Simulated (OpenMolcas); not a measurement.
# B97-D (no dispersion term)/ANO-R0 (sfX2C) run of C2H4O (SMILES C1CO1)

Aim: the vertical ionisation energy of C2H4O at B97-D (no dispersion term)/ANO-R0 (sfX2C), from 2 runs. 

The calculation is run with OpenMolcas 26.06.

**What was measured.**

From NIST CCCBDB, for the gas: dipole moment 1.89 D.

The session ends by setting its results against them.

## 1. The system as given

The species is C2H4O (7 atoms), typed as a singlet with charge 0. As SMILES, `C1CO1`. The coordinates come from a PBE0-D4/def2-TZVP relaxation.

Bond lengths: C1–C2 1.458 Å, C1–O3 1.416 Å, C2–O3 1.416 Å, C1–H4 1.087 Å, C1–H5 1.087 Å, C2–H6 1.087 Å, C2–H7 1.087 Å. Some angles: C1–C2–O3 59.0°, C2–C1–O3 59.0°, C1–O3–C2 62.0°, C1–C2–H6 119.5°, C1–C2–H7 119.5°, O3–C2–H6 115.3°, O3–C2–H7 115.3°, C2–C1–H4 119.5°, C2–C1–H5 119.5°, O3–C1–H4 115.3°.

## 2. The energy at B97-D (no dispersion term)/ANO-R0 (sfX2C)

job.inp reads:

```
&GATEWAY
  COORD
  7
  bohr
  C     -1.14233944    -0.51570626    -0.57390982
  C      1.22832198     0.31029303     0.56124866
  O     -0.64231791     2.07983257    -0.16308336
  H     -1.17011842    -1.10492287    -2.54149267
  H     -2.60479849    -1.32866644     0.61775147
  H      1.50611172     0.10355699     2.58609020
  H      2.94079180     0.32730056    -0.57315393
  BASIS=ANO-R0
  GROUP=NoSym

&SEWARD

&SCF
  KSDFT=GGA_XC_B97_D
  PRORBITALS=1 1
```

Started as:

```sh
$ export MOLCAS_MEM=1860
$ pymolcas job.inp > job.log
```

Log:

```text
--- Start Module: gateway ---

                                              &GATEWAY

                       available to each process: 1.9 GB of memory, 1 thread

++    Symmetry information:
      ---------------------

                    Character Table for C1

                             E
                    a        1  x, y, xy, Rz, z, xz, Ry, yz, Rx, I
--

++    Basis set information:
      ----------------------

      Basis set label: C.ANO-R...2S1P.

      Electronic valence basis set:
      ------------------
      Associated Effective Charge   6.000000 au
      Associated Actual Charge      6.000000 au
      Nuclear Model: Finite nucleus - Gaussian distribution
        Gaussian exponent, Xi/bohr**(-2):  6.80775E+08

      Shell  nPrim  nBasis  Cartesian Spherical Contaminant
         s      12       2        X
         p       7       1        X

      Basis set label: O.ANO-R...2S1P.

      Electronic valence basis set:
      ------------------
      Associated Effective Charge   8.000000 au
      Associated Actual Charge      8.000000 au
      Nuclear Model: Finite nucleus - Gaussian distribution
        Gaussian exponent, Xi/bohr**(-2):  5.86314E+08

      Shell  nPrim  nBasis  Cartesian Spherical Contaminant
         s      13       2        X
         p       8       1        X

      Basis set label: H.ANO-R...1S.

      Electronic valence basis set:
      ------------------
      Associated Effective Charge   1.000000 au
      Associated Actual Charge      1.000000 au
      Nuclear Model: Finite nucleus - Gaussian distribution
        Gaussian exponent, Xi/bohr**(-2):  2.12482E+09

      Shell  nPrim  nBasis  Cartesian Spherical Contaminant
         s       7       1        X
--

++    Molecular structure info:
      -------------------------

[... 117 lines left out ...]
 ###    WARNING:  Find_Functional: Dispersion corrections are                ###
[... 20 lines left out ...]
      Nuclear repulsion energy =   75.70739817
[... 61 lines left out ...]
++ Convergence information
                                   [...]      iterations: Energy and convergence statistics
[... 15 lines left out ...]
       Convergence after  11 Iterations
[... 3 lines left out ...]
 *                                             SCF/KS-DFT Program, Final results                                             *
 *                                                       Final Results                                                       *
[... 38 lines left out ...]
                C1      C2      O3      H4      H5      H6      H7
      1s       2.0017  2.0017  2.0005  0.7047  0.7047  0.7048  0.7047
      2s       1.3327  1.3327  1.8760  0.0000  0.0000  0.0000  0.0000
      2px      1.0959  1.0295  1.2672  0.0000  0.0000  0.0000  0.0000
[... 4 lines of this table left out ...]
      N-E     -0.5607 -0.5606 -0.0598  0.2953  0.2953  0.2952  0.2953

      Total electronic charge=   24.000000

      Total            charge=   -0.000000
--

++    Static properties:
      ------------------

      LoProp Charges per center

                   C1       C2       O3       H4       H5       H6       H7
      Nuclear      6.0000   6.0000   8.0000   1.0000   1.0000   1.0000   1.0000
      Electronic  -6.4272  -6.4272  -8.0029  -0.7857  -0.7857  -0.7857  -0.7857

      Total       -0.4272  -0.4272  -0.0029   0.2143   0.2143   0.2143   0.2143
--

++    Natural Bond Order analysis
      ---------------------------
      Based on LoProp computed density
      -------------------------------------------------------------------------------------
      Atom A       Atom B       Bond Order
      -------------------------------------------------------------------------------------
      NBO located      0.985 non-bonded electrons on atom C1
      NBO located      0.985 non-bonded electrons on atom C1
      NBO located      0.987 non-bonded electrons on atom C2
      NBO located      0.987 non-bonded electrons on atom C2
      NBO located      0.998 non-bonded electrons on atom O3
      The remaining    8.268 electrons are to be considered as diffuse
--

++    Molecular properties:
      ---------------------

      Charge (e):
                      =   -0.0000
      Dipole Moment (debye):
      Origin of the operator (angstrom)=   -0.1029    0.3460   -0.0321
                   X=  1.0761E-01               Y= -3.4267E-01               Z=  2.4462E-02           Total=  3.6000E-01
      Quadrupole Moment (debye*angstrom):
      Origin of the operator (angstrom)=   -0.1029    0.3460   -0.0321
                  XX= -2.2787E+01              XY=  4.5511E-01              XZ= -1.8203E-01              YY= -2.4129E+01
                  YZ=  7.8279E-02              ZZ= -2.2392E+01
      In traceless form (debye*angstrom)
                  XX=  4.7357E-01              XY=  6.8266E-01              XZ= -2.7305E-01              YY= -1.5399E+00
                  YZ=  1.1742E-01              ZZ=  1.0663E+00
--

--- Stop Module: scf /rc=_RC_ALL_IS_WELL_ ---
--- Module scf spent 3 seconds ---

.##################.
.# Happy landing! #.
.##################.

    Timing: Wall=5.69 User=4.12 System=1.52
```

Run time: 6.3 s. Hardware: 1 thread of AMD EPYC 7R43 (Zen 3), shared host; peak memory 0.37 GiB.

## 3. The doublet cation

Edit job.inp of step 2 so:

```diff
@@ -17,2 +17,5 @@
 &SCF
+  UHF
+  CHARGE=1
+  SPIN=2
   KSDFT=GGA_XC_B97_D
```

Started as:

```sh
$ export MOLCAS_MEM=1860
$ pymolcas job.inp > job.log
```

Log:

```text
--- Start Module: gateway ---

                                              &GATEWAY

                       available to each process: 1.9 GB of memory, 1 thread

++    Symmetry information:
      ---------------------

                    Character Table for C1

                             E
                    a        1  x, y, xy, Rz, z, xz, Ry, yz, Rx, I
--

++    Basis set information:
      ----------------------

      Basis set label: C.ANO-R...2S1P.

      Electronic valence basis set:
      ------------------
      Associated Effective Charge   6.000000 au
      Associated Actual Charge      6.000000 au
      Nuclear Model: Finite nucleus - Gaussian distribution
        Gaussian exponent, Xi/bohr**(-2):  6.80775E+08

      Shell  nPrim  nBasis  Cartesian Spherical Contaminant
         s      12       2        X
         p       7       1        X

      Basis set label: O.ANO-R...2S1P.

      Electronic valence basis set:
      ------------------
      Associated Effective Charge   8.000000 au
      Associated Actual Charge      8.000000 au
      Nuclear Model: Finite nucleus - Gaussian distribution
        Gaussian exponent, Xi/bohr**(-2):  5.86314E+08

      Shell  nPrim  nBasis  Cartesian Spherical Contaminant
         s      13       2        X
         p       8       1        X

      Basis set label: H.ANO-R...1S.

      Electronic valence basis set:
      ------------------
      Associated Effective Charge   1.000000 au
      Associated Actual Charge      1.000000 au
      Nuclear Model: Finite nucleus - Gaussian distribution
        Gaussian exponent, Xi/bohr**(-2):  2.12482E+09

      Shell  nPrim  nBasis  Cartesian Spherical Contaminant
         s       7       1        X
--

++    Molecular structure info:
      -------------------------

[... 115 lines left out ...]
 ###    WARNING:  Find_Functional: Dispersion corrections are                ###
[... 20 lines left out ...]
      Nuclear repulsion energy =   75.70739817
[... 62 lines left out ...]
++ Convergence information
                               UHF [...]      iterations: Energy and convergence statistics
[... 21 lines left out ...]
       Convergence after  16 Iterations
[... 3 lines left out ...]
 *                                             SCF/KS-DFT Program, Final results                                             *
 *                                                       Final Results                                                       *
[... 106 lines left out ...]
++    Natural Bond Order analysis
      ---------------------------
      Based on LoProp computed density
      -------------------------------------------------------------------------------------
      Atom A       Atom B       Bond Order
      -------------------------------------------------------------------------------------
      NBO located      1.003 non-bonded electrons on atom C1
      NBO located      1.005 non-bonded electrons on atom C2
      NBO located      0.998 non-bonded electrons on atom O3
      The remaining    9.827 electrons are to be considered as diffuse
--

++    Molecular orbitals:
      -------------------

      Title: Natural orbitals

      Molecular orbitals for symmetry species 1: a

          Orbital            1         2         3         4         5         6         7         8         9        10
          Energy          -19.2011  -10.3409  -10.3407   -1.1685   -0.7468   -0.6794   -0.8840   -0.9118   -0.8208   -0.9644
          Occ. No.          2.0000    2.0000    2.0000    2.0000    2.0000    2.0000    2.0000    2.0000    1.9999    1.9992

          Orbital           11        12        13        14        15        16        17        18        19
          Energy           -0.7585   -0.5941   -0.2247   -0.2287   -0.1898   -0.2004   -0.1647   -0.0619   -0.0297
          Occ. No.          1.9990    1.0000    0.0010    0.0008    0.0001    0.0000    0.0000    0.0000    0.0000

--

++    Molecular properties:
      ---------------------

      Charge (e):
                      =    1.0000
      Dipole Moment (debye):
      Origin of the operator (angstrom)=   -0.1029    0.3460   -0.0321
                   X=  4.4112E-01               Y= -1.4041E+00               Z=  1.0104E-01           Total=  1.4753E+00
      Center of Charge (angstrom)
                     X=   -0.01110639               Y=    0.05362900               Z=   -0.01106197
      Quadrupole Moment (debye*angstrom):
      Origin of the operator (angstrom)=   -0.1029    0.3460   -0.0321
                  XX= -1.5706E+01              XY=  1.1483E+00              XZ=  2.5684E-02              YY= -1.8977E+01
                  YZ=  2.8102E-01              ZZ= -1.5552E+01
      In traceless form (debye*angstrom)
                  XX=  1.5579E+00              XY=  1.7224E+00              XZ=  3.8525E-02              YY= -3.3476E+00
                  YZ=  4.2153E-01              ZZ=  1.7897E+00
--

--- Stop Module: scf /rc=_RC_ALL_IS_WELL_ ---
--- Module scf spent 5 seconds ---

.##################.
.# Happy landing! #.
.##################.

    Timing: Wall=7.92 User=6.07 System=1.80
```

Wall time 8.4 s (1 thread of AMD EPYC 7R43 (Zen 3), shared host); peak memory 0.37 GiB.

## 4. Summary of results

At B97-D (no dispersion term)/ANO-R0 (sfX2C):

```
                                          quantity          value
                       singlet C2H4O: total energy  -153.29213 Eh
                      singlet C2H4O: dipole moment         0.36 D
                        singlet C2H4O: HOMO energy       -5.67 eV
                        singlet C2H4O: LUMO energy        0.62 eV
                      singlet C2H4O: HOMO–LUMO gap        6.29 eV
                      doublet cation: total energy  -152.91628 Eh
doublet cation: HOMO energy (highest over α and β)      -16.85 eV
 doublet cation: LUMO energy (lowest over α and β)      -14.68 eV
                              doublet cation: ⟨S²⟩          0.754
vertical ionisation energy (to the doublet cation)      10.228 eV
```

The vertical ionisation energy comes to 10.23 eV (236 kcal/mol). −ε(HOMO) before ionisation, 5.67 eV, is 4.56 eV below this ionisation energy. At B97-D (no dispersion term)/ANO-R0: The measured dipole moment is 1.89 D (NIST CCCBDB); the computed value is 1.53 D (81 %) too low. Mulliken charges (doublet cation) run from -0.57 on C1 to +0.48 on H4; they depend strongly on the basis.
